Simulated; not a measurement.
For chalcopyrite CdSnP2, LDA (plane waves, PAW) gives:

- lattice parameter a: 5.828 Å
- c axis length: 11.479 Å
- bulk modulus: 69.8 GPa
- cohesive energy: 3.66 eV/atom
- band gap: 0.35 eV

Task: What does r²SCAN-D4 (plane waves, PAW) give for the same quantities?

Result: 
- lattice constant a: 5.911 Å (goes up by 1.4 %)
- lattice parameter c: 11.557 Å (increases by 0.7 %)
- bulk modulus: 67.0 GPa (decreases by 4.0 %)
- cohesive energy: 3.08 eV/atom (decreases by 0.58 eV/atom)
- band gap: 0.84 eV (increases by 0.49 eV)

For comparison: band gap 1.17 eV (measured, temperature not stated, not corrected to a static lattice, direct or pseudo-direct at Γ; as tabulated in Ghosh et al. (2024), arXiv:2401.16805).

Changes are worked out from the printed values.

Unless a cell is named, each level is at its own relaxed cell (LDA 24.37, r²SCAN-D4 25.24 Å³/atom).

Levels without +SOC leave out spin–orbit coupling, which shifts energies and cells of such heavy elements.

Levels without +SOC have no spin–orbit coupling; where heavier elements are present it shifts gaps, mostly down, and can invert bands. Density-functional gaps are differences of (generalised) Kohn–Sham levels.

Caveats: the relaxation could not lower the start's symmetry, so the cell can be a saddle point above a distorted one (LDA, r²SCAN-D4). The program's density-functional and Hartree–Fock values are scalar-relativistic unless marked +SOC, with PAW data made under PBE.
